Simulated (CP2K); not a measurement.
# C2H3N (isocyanomethane): BLYP-D3(BJ)/DZVP-MOLOPT-SR-GTH (core potential)

Aim: the energy change on altering one bond length of C2H3N (isocyanomethane) at BLYP-D3(BJ)/DZVP-MOLOPT-SR-GTH (core potential), from 2 runs. 

The calculation is run with CP2K 2026.2.

**Measured values to compare with.**

From NIST CCCBDB, for the gas: dipole moment 3.85 D.

How close the calculation comes is told below.

## 1. The system as given

C2H3N: 6 atoms, total charge 0, spin state singlet. SMILES: `[C-]#[N+]C`. The coordinates come from a PBE0-D4/def2-TZVP relaxation.

Bond lengths: C1–N2 1.164 Å, N2–C3 1.409 Å, C3–H4 1.091 Å, C3–H5 1.091 Å, C3–H6 1.091 Å. Angles: C1–N2–C3 180.0°, N2–C3–H4 109.9°, N2–C3–H5 109.9°, N2–C3–H6 109.9°, H4–C3–H5 109.1°, H4–C3–H6 109.1°, H5–C3–H6 109.1°.

## 2. The energy at BLYP-D3(BJ)/DZVP-MOLOPT-SR-GTH (core potential)

File job.inp:

```
&FORCE_EVAL
   METHOD QUICKSTEP
   &DFT
      BASIS_SET_FILE_NAME BASIS_MOLOPT
      POTENTIAL_FILE_NAME GTH_POTENTIALS
      CHARGE 0
      MULTIPLICITY 1
      ! Quickstep
      &QS
         METHOD GPW
         EPS_DEFAULT 1.0E-10
      &END QS
      &MGRID
         CUTOFF 400
         REL_CUTOFF 50
         NGRIDS 4
      &END MGRID
      ! cluster boundary conditions
      &POISSON
         PERIODIC NONE
         POISSON_SOLVER MULTIPOLE
      &END POISSON
      ! self-consistent field
      &SCF
         SCF_GUESS ATOMIC
         EPS_SCF 1.0E-06
         MAX_SCF 100
         ADDED_MOS 5
         &DIAGONALIZATION
            ALGORITHM STANDARD
         &END DIAGONALIZATION
         &MIXING
            METHOD DIRECT_P_MIXING
            ALPHA 0.4
         &END MIXING
      &END SCF
      ! exchange and correlation
      &XC
         &XC_FUNCTIONAL BLYP
         &END XC_FUNCTIONAL
         &VDW_POTENTIAL
            POTENTIAL_TYPE PAIR_POTENTIAL
            &PAIR_POTENTIAL
               TYPE DFTD3(BJ)
               PARAMETER_FILE_NAME dftd3.dat
               REFERENCE_FUNCTIONAL BLYP
               R_CUTOFF 15
            &END PAIR_POTENTIAL
         &END VDW_POTENTIAL
      &END XC
      ! extra output
      &PRINT
         &MOMENTS
            PERIODIC F
            REFERENCE COM
            MAX_MOMENT 1
         &END MOMENTS
         &MO ON
            ENERGIES T
            OCCUPATION_NUMBERS T
            NDIGITS 6
            &EACH
               QS_SCF 0
            &END EACH
            ADD_LAST NUMERIC
         &END MO
         &HIRSHFELD OFF
         &END HIRSHFELD
      &END PRINT
   &END DFT
   ! structure
   &SUBSYS
      &CELL
         ABC [angstrom] 8.9 9.9 8.8
         PERIODIC NONE
      &END CELL
      &COORD
         C      0.799440    -1.723200     0.884040
         N      0.355210    -0.765800     0.392860
         C     -0.182520     0.393390    -0.201820
         H     -1.130780     0.156250    -0.686030
         H      0.510850     0.783150    -0.948300
         H     -0.352210     1.156210     0.559240
      &END COORD
      &TOPOLOGY
         &CENTER_COORDINATES
         &END CENTER_COORDINATES
      &END TOPOLOGY
      &KIND C
         BASIS_SET DZVP-MOLOPT-SR-GTH-q4
         POTENTIAL GTH-BLYP-q4
      &END KIND
      &KIND N
         BASIS_SET DZVP-MOLOPT-SR-GTH-q5
         POTENTIAL GTH-BLYP-q5
      &END KIND
      &KIND H
         BASIS_SET DZVP-MOLOPT-SR-GTH-q1
         POTENTIAL GTH-BLYP-q1
      &END KIND
   &END SUBSYS
&END FORCE_EVAL

&GLOBAL
   PROJECT_NAME job
   RUN_TYPE ENERGY
   PRINT_LEVEL MEDIUM
&END GLOBAL
```

Command:

```
$ OMP_NUM_THREADS=1 cp2k.psmp -i job.inp > job.out 2>&1
```

The program printed:

```text
CP2K| version string:                                       CP2K version 2026.2
[...]
 GLOBAL| Method name                                                        CP2K
[...]
 GLOBAL| Run type                                                         ENERGY
[...]
 DFT| Spin restricted Kohn-Sham (RKS) calculation                            RKS
 DFT| Multiplicity                                                             1
[...]
 DFT| Charge                                                                   0
[...]
 FUNCTIONAL| BECKE88:
 FUNCTIONAL| LYP:
[...]
 QS| Method:                                                                 GPW
[...]
 QS| Density cutoff [a.u.]:                                                200.0
[...]
 QS| Relative density cutoff [a.u.]:                                        25.0
[...]
                             - Atoms:                                          6
[...]
                             - Spherical basis functions:                     54
[...]
 Number of electrons:                                                         16
[...]
     1 P_Mix/Diag. 0.40E+00    0.6     0.90341644       -22.3407212600 -2.23E+01
[...]
    14 DIIS/Diag.  0.39E-06    0.7     0.00000033       -22.9802996649 -1.19E-11
  *** SCF run converged in    14 steps ***
[...]
  Overlap energy of the core charge distribution:               0.00000637646202
  Self energy of the core charge distribution:                -55.86480437864501
  Core Hamiltonian energy:                                     17.10740408047810
  Hartree energy:                                              22.72748978171406
  Exchange-correlation energy:                                 -6.94415036287760
  Dispersion energy:                                           -0.00624516204849
  Total energy:                                               -22.98029966491692
[...]
                     Mulliken Population Analysis
 #  Atom  Element  Kind  Atomic population                           Net charge
       1     C        1          3.728881                              0.271119
       2     N        2          5.343181                             -0.343181
       3     C        1          4.170634                             -0.170634
       4     H        3          0.919114                              0.080886
       5     H        3          0.919128                              0.080872
       6     H        3          0.919062                              0.080938
 # Total charge                             16.000000                 -0.000000
[...]
  Dipole moment [Debye]
    X= -0.1358569E+01 Y=  0.2924044E+01 Z= -0.1504101E+01  Total=      3.5578169
 ENERGY| Total FORCE_EVAL ( QS ) energy [hartree]            -22.980299664916924
[...]
```

Wall time 10 s (1 thread of Arm Neoverse V1, shared host); peak memory 0.64 GiB.

## 3. The distorted shape, same level

File qs.inp:

```
&GLOBAL
    PROJECT_NAME qs
    RUN_TYPE ENERGY
    PRINT_LEVEL MEDIUM
&END GLOBAL

&FORCE_EVAL
    METHOD QS
    &DFT
        BASIS_SET_FILE_NAME BASIS_MOLOPT
        POTENTIAL_FILE_NAME GTH_POTENTIALS
        &QS
            METHOD GPW
            EPS_DEFAULT 1.0E-10
        &END QS
        &MGRID
            CUTOFF 400
            REL_CUTOFF 50
            NGRIDS 4
        &END MGRID
        &POISSON
            PERIODIC NONE
            POISSON_SOLVER MULTIPOLE
        &END POISSON
        &SCF
            SCF_GUESS ATOMIC
            EPS_SCF 1.0E-06
            MAX_SCF 150
            ADDED_MOS 10
            &DIAGONALIZATION
                ALGORITHM STANDARD
            &END DIAGONALIZATION
            &MIXING
                METHOD PULAY_MIXING
                ALPHA 0.4
                NBUFFER 4
            &END MIXING
        &END SCF
        &XC
            &XC_FUNCTIONAL BLYP
            &END XC_FUNCTIONAL
            &VDW_POTENTIAL
                POTENTIAL_TYPE PAIR_POTENTIAL
                &PAIR_POTENTIAL
                    TYPE DFTD3(BJ)
                    PARAMETER_FILE_NAME dftd3.dat
                    REFERENCE_FUNCTIONAL BLYP
                    R_CUTOFF 15
                &END PAIR_POTENTIAL
            &END VDW_POTENTIAL
        &END XC
        &PRINT
            &MOMENTS
                PERIODIC F
                REFERENCE COM
                MAX_MOMENT 1
            &END MOMENTS
            &MO ON
                ENERGIES T
                OCCUPATION_NUMBERS T
                NDIGITS 6
                &EACH
                    QS_SCF 0
                &END EACH
                ADD_LAST NUMERIC
            &END MO
            &HIRSHFELD OFF
            &END HIRSHFELD
        &END PRINT
    &END DFT
    &SUBSYS
        &CELL
            ABC 9.2 9.9 8.8
            PERIODIC NONE
        &END CELL
        &COORD
            C      1.083946    -1.652051     1.029317
            N      0.639716    -0.694651     0.538137
            C      0.101986     0.464539    -0.056543
            H     -1.130780     0.156250    -0.686030
            H      0.795356     0.854299    -0.803023
            H     -0.067704     1.227359     0.704517
        &END COORD
        &TOPOLOGY
            &CENTER_COORDINATES
            &END CENTER_COORDINATES
        &END TOPOLOGY
        &KIND C
            BASIS_SET DZVP-MOLOPT-SR-GTH-q4
            POTENTIAL GTH-BLYP-q4
        &END KIND
        &KIND N
            BASIS_SET DZVP-MOLOPT-SR-GTH-q5
            POTENTIAL GTH-BLYP-q5
        &END KIND
        &KIND H
            BASIS_SET DZVP-MOLOPT-SR-GTH-q1
            POTENTIAL GTH-BLYP-q1
        &END KIND
    &END SUBSYS
&END FORCE_EVAL
```

Command:

```
$ OMP_NUM_THREADS=1 cp2k.psmp -i qs.inp -o qs.out
```

The program printed:

```text
CP2K| version string:                                       CP2K version 2026.2
[...]
 GLOBAL| Method name                                                        CP2K
[...]
 GLOBAL| Run type                                                         ENERGY
[...]
 DFT| Spin restricted Kohn-Sham (RKS) calculation                            RKS
 DFT| Multiplicity                                                             1
[...]
 DFT| Charge                                                                   0
[...]
 FUNCTIONAL| BECKE88:
 FUNCTIONAL| LYP:
[...]
 QS| Method:                                                                 GPW
[...]
 QS| Density cutoff [a.u.]:                                                200.0
[...]
 QS| Relative density cutoff [a.u.]:                                        25.0
[...]
                             - Atoms:                                          6
[...]
                             - Spherical basis functions:                     54
[...]
 Number of electrons:                                                         16
[...]
     1 NoMix/Diag. 0.40E+00    0.7     0.89517858       -22.2804607084 -2.23E+01
[...]
    18 Pulay/Diag. 0.40E+00    0.8     0.00000072       -22.9448860860 -1.86E-07
  *** SCF run converged in    18 steps ***
[...]
  Overlap energy of the core charge distribution:               0.00000607794796
  Self energy of the core charge distribution:                -55.86480437864501
  Core Hamiltonian energy:                                     16.88907666793265
  Hartree energy:                                              22.90088207369088
  Exchange-correlation energy:                                 -6.86343286664587
  Dispersion energy:                                           -0.00661366031355
  Total energy:                                               -22.94488608603294
[...]
                     Mulliken Population Analysis
 #  Atom  Element  Kind  Atomic population                           Net charge
       1     C        1          3.727945                              0.272055
       2     N        2          5.375195                             -0.375195
       3     C        1          4.216992                             -0.216992
       4     H        3          0.833060                              0.166940
       5     H        3          0.923439                              0.076561
       6     H        3          0.923369                              0.076631
 # Total charge                             16.000000                 -0.000000
[...]
  Dipole moment [Debye]
    X= -0.1351516E+01 Y=  0.2841293E+01 Z= -0.1479504E+01  Total=      3.4768484
 ENERGY| Total FORCE_EVAL ( QS ) energy [hartree]            -22.944886086032945
[...]
```

Run time: 15 s. Hardware: 1 thread of Arm Neoverse V1, shared host; peak memory 0.93 GiB.

## 4. What came out

At BLYP-D3(BJ)/DZVP-MOLOPT-SR-GTH (core potential):

```
                                                         quantity          value
                                        first shape: total energy   -22.98030 Eh
                                       first shape: dipole moment         3.56 D
                                         first shape: HOMO energy       -6.56 eV
                                         first shape: LUMO energy        0.34 eV
                                       first shape: HOMO–LUMO gap        6.90 eV
                                   first shape: dispersion energy  -16.40 kJ/mol
                                    distorted shape: total energy   -22.94489 Eh
                                   distorted shape: dipole moment         3.48 D
                                     distorted shape: HOMO energy       -6.60 eV
                                     distorted shape: LUMO energy       -0.33 eV
                                   distorted shape: HOMO–LUMO gap        6.27 eV
                               distorted shape: dispersion energy  -17.36 kJ/mol
energy change with the C3–H4 bond stretched from 1.091 to 1.418 Å       0.964 eV
```

In words: With the C3–H4 bond stretched from 1.091 to 1.418 Å the energy rises by 0.96 eV (93.0 kJ/mol). The first shape isn't relaxed at this level, so the change isn't measured from a minimum. Experiment gives 3.85 D for the dipole moment (NIST CCCBDB), so the computed value is 0.29 D (8 %) too low.
